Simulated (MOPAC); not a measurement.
A run for MOPAC: PM3 on NH3 (SMILES N), a point of a bond scan (R = 2.331 Å).

```
PM3 1SCF PRECISE CHARGE=0 THREADS=1
H3N

N      0.00036149 1    -0.00090697 1     0.11164536 1
H     -1.34728066 1    -1.69479220 1    -0.75376499 1
H     -0.80295436 1     2.02108697 1    -0.72534072 1
H      2.14300517 1    -0.30815530 1    -0.75380142 1
```

The log:

```
*******************************************************************************
 **                                                                           **
 **                              MOPAC v23.2.5                                **
 **                                                                           **
 *******************************************************************************
 ** MOPAC's Digital Object Identifier: https://doi.org/10.5281/zenodo.6511958 **
 **                                                                           **
 ** Please cite the open-source release paper for use of this MOPAC version:  **
 ** J. E. Moussa and J. J. P. Stewart (2026)                                  **
 ** MOPAC: An open-source semiempirical molecular orbital program             **
 ** J. Open Source Softw., 11(119), 8025, https://doi.org/10.21105/joss.08025 **
 *******************************************************************************

                              PM3 CALCULATION RESULTS

 *******************************************************************************
 *  PM3        - The PM3 Hamiltonian to be used
 *
 *
 *
 *                 CHARGE ON SYSTEM = 0
 *
 *
 *
 *  PRECISE    - TIGHTER CRITERIA TO BE USED
 *  1SCF       - DO 1 SCF AND THEN STOP
 *  THREADS=1  - MULTI-THREADING NOT USED
 *  T=         - A TIME OF 172800.0 SECONDS REQUESTED
 *  DUMP=N     - RESTART FILE WRITTEN EVERY 7200.0 SECONDS REQUESTED
 *******************************************************************************
PM3 1SCF PRECISE CHARGE=0 THREADS=1
 H3N

   ATOM   CHEMICAL          X               Y               Z
  NUMBER   SYMBOL      (ANGSTROMS)     (ANGSTROMS)     (ANGSTROMS)

     1       N          0.00036149  *  -0.00090697  *   0.11164536  *
     2       H         -1.34728066  *  -1.69479220  *  -0.75376499  *
     3       H         -0.80295436  *   2.02108697  *  -0.72534072  *
     4       H          2.14300517  *  -0.30815530  *  -0.75380142  *



          CARTESIAN COORDINATES

    NO.       ATOM           X           Y           Z

     1         N          0.0004     -0.0009      0.1116
     2         H         -1.3473     -1.6948     -0.7538
     3         H         -0.8030      2.0211     -0.7253
     4         H          2.1430     -0.3082     -0.7538

  H: (PM3): J. J. P. STEWART, J. COMP. CHEM. 10, 209 (1989).
  N: (PM3): J. J. P. STEWART, J. COMP. CHEM. 10, 209 (1989).

           Empirical Formula: H3 N  =     4 atoms



      MOLECULAR POINT GROUP   :   C3v


      RHF CALCULATION, NO. OF DOUBLY OCCUPIED LEVELS = 4



 ALL CONVERGERS ARE NOW FORCED ON
 SHIFT=10, PULAY ON, CAMP-KING ON
 AND ITERATION COUNTER RESET



 -------------------------------------------------------------------------------
 PM3 1SCF PRECISE CHARGE=0 THREADS=1
 H3N



     1SCF WAS SPECIFIED, SO BFGS WAS NOT USED
     SCF FIELD WAS ACHIEVED


                              PM3 CALCULATION
                                                       MOPAC v23.2.5 Linux




          FINAL HEAT OF FORMATION =        440.23827 KCAL/MOL =    1841.95693 KJ/MOL


          COSMO AREA              =         80.22 SQUARE ANGSTROMS
          COSMO VOLUME            =         52.08 CUBIC ANGSTROMS

          IONIZATION POTENTIAL    =          9.309163 EV
          HOMO LUMO ENERGIES (EV) =         -9.309 -2.847
          NO. OF FILLED LEVELS    =          4
          MOLECULAR WEIGHT        =         17.0304         POINT GROUP:  C3v

          MOLECULAR DIMENSIONS (Angstroms)

            Atom       Atom       Distance
            H     4    H     3     3.75564
            H     3    H     2     3.25248
            H     2    N     1     0.85598


          SCF CALCULATIONS        =          1





   ATOM   CHEMICAL          X               Y               Z
  NUMBER   SYMBOL      (ANGSTROMS)     (ANGSTROMS)     (ANGSTROMS)

     1       N          0.00036149  *  -0.00090697  *   0.11164536  *
     2       H         -1.34728066  *  -1.69479220  *  -0.75376499  *
     3       H         -0.80295436  *   2.02108697  *  -0.72534072  *
     4       H          2.14300517  *  -0.30815530  *  -0.75380142  *

                             CARTESIAN COORDINATES

   1    N        0.000361490    -0.000906970     0.111645360
   2    H       -1.347280660    -1.694792200    -0.753764990
   3    H       -0.802954360     2.021086970    -0.725340720
   4    H        2.143005170    -0.308155300    -0.753801420


           Empirical Formula: H3 N  =     4 atoms



      MOLECULAR POINT GROUP   :   C3v


                  EIGENVALUES
 -17.50266  -9.51276  -9.30916  -9.30916  -2.84678  -1.70877  -1.70877


              NET ATOMIC CHARGES AND DIPOLE CONTRIBUTIONS

  ATOM NO.   TYPE          CHARGE      No. of ELECS.   s-Pop       p-Pop
    1          N          -0.217392        5.2174     1.92934     3.28805
    2          H           0.072464        0.9275     0.92754
    3          H           0.072464        0.9275     0.92754
    4          H           0.072464        0.9275     0.92754
 DIPOLE           X         Y         Z       TOTAL
 POINT-CHG.    -0.003     0.007    -0.894     0.894
 HYBRID        -0.002     0.005    -0.655     0.655
 SUM           -0.005     0.013    -1.548     1.548


          ATOMIC ORBITAL ELECTRON POPULATIONS

     Atom    s        px        py        pz
    1  N   1.92934   0.91536   0.91539   1.45730
    2  H   0.92754
    3  H   0.92754
    4  H   0.92754

 **********************
 *                    *
 * JOB ENDED NORMALLY *
 *                    *
 **********************




 == MOPAC DONE ==
```

The run finished.

Cost: roughly 0.04 core-seconds.
